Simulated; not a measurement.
Property card for Zr2Ni

Zr2Ni:
```cif
data_Ni2Zr4
_chemical_formula_sum 'Zr4 Ni2'
_space_group_name_H-M_alt 'P 1'
_space_group_IT_number 1
_cell_length_a 5.21912
_cell_length_b 5.21912
_cell_length_c 5.21912
_cell_angle_alpha 104.074
_cell_angle_beta 104.074
_cell_angle_gamma 120.907
loop_
_space_group_symop_operation_xyz
  'x, y, z'
loop_
_atom_site_label
_atom_site_type_symbol
_atom_site_fract_x
_atom_site_fract_y
_atom_site_fract_z
_atom_site_occupancy
Zr1 Zr 0.16312 0.66312 0.82623 1
Zr2 Zr 0.83688 0.33688 0.17377 1
Zr3 Zr 0.66312 0.83688 0.50000 1
Zr4 Zr 0.33688 0.16312 0.50000 1
Ni1 Ni 0.75000 0.75000 0.00000 1
Ni2 Ni 0.25000 0.25000 0.00000 1
```

Space group I4/mcm (No. 140); conventional cell a = b = 6.4211 Å, c = 5.1474 Å, α = β = γ = 90.00°.

Method: PBEsol (plane waves, PAW). The cell and atoms are relaxed at this level. Other levels are named where they apply.

Cell and energy:

Volume per atom: 17.69 Å³
Density: 7.55 g/cm³
Formation energy from the elements (no fitted shifts): -0.34 eV/atom

Electronic structure:

- Electronic character: metallic (no gap)
- Density of states at the Fermi level: 1.1 states/eV per atom (mean over ±0.08 eV)
- Gap with spin–orbit coupling: none (metallic)

Mechanics:

Bulk modulus (Birch–Murnaghan fit): 129 GPa
Pressure derivative B′: 3.9

Phonons:

- Highest zone-centre frequency: 226 cm⁻¹
- Zone-centre stability: no imaginary mode at Γ

Measured values beside these (the calculation is for a static lattice, so differences also hold thermal and zero-point effects unless the basis says static lattice):

| quantity | measured | PBEsol | basis and source |
|---|---|---|---|
| ΔH_f (eV/atom) | -0.32 | -0.34 | room temperature; 298 K; as given in Amanda Wang, Ryan Kingsbury, Matthew McDermott et al., Scientific Reports (2021), doi:10.1038/s41598-021-94550-5 |

The first step of the workflow began from a Materials Project structure, measured or hypothetical; the Crystallography Open Database files this formula in space group No. 140, but the cells were not matched. Whether it is the stable phase at ambient conditions was not checked. The cell was relaxed with PBEsol under the symmetry of its start. The run is not spin-polarised. As this level gives no gap, phonon frequencies hold no LO–TO term and depend on the k-mesh and smearing (Fermi–Dirac, 0.1 eV here). Axis ratios of metals converge slowly with the k-mesh, so a and c are less sure than the volume. The references are the lowest solids computed at this level, not always the standard phases. Spin–orbit coupling is left out wherever it is not named.

Potentials: the later of the program's two PAW sets.
